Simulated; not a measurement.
MgB2 in space group P6/mmm (No. 191; Mg on 1a, B on 2d), PBEsol in a plane-wave PAW code, all energies at zero smearing, with the estimated change up to a 700 eV cutoff added, with one set of potentials and settings (totals compare only within such a set). Cell of 3 atoms (1 Mg, 2 B): -2217.792 eV.

```json
[
 {"element": "Mg", "reference phase": "P6_3/mmc, 2 atoms in the cell", "E (eV/atom)": "-1912.0511"},
 {"element": "B", "reference phase": "R-3m, 12 atoms in the cell", "E (eV/atom)": "-152.6698"}
]
```

Formation energy per atom, worked out: (-2217.792 − 1×(-1912.0511) − 2×(-152.6698))/3 = -0.134 eV/atom (-13 kJ per mol of atoms), at 0 K, without zero-point energy or fitted corrections.

Measured, for comparison: ΔH_f (eV/atom) -0.32 [room temperature; 298 K; as given in Amanda Wang, Ryan Kingsbury, Matthew McDermott et al., Scientific Reports (2021), doi:10.1038/s41598-021-94550-5] against -0.13. The calculation is for a static lattice.

Symmetry was held in the PBEsol relaxation; of distortions, only those at the zone centre were tested. The references are the lowest solids computed at this level, not always the standard phases.

Potentials: the later of the program's two PAW sets.
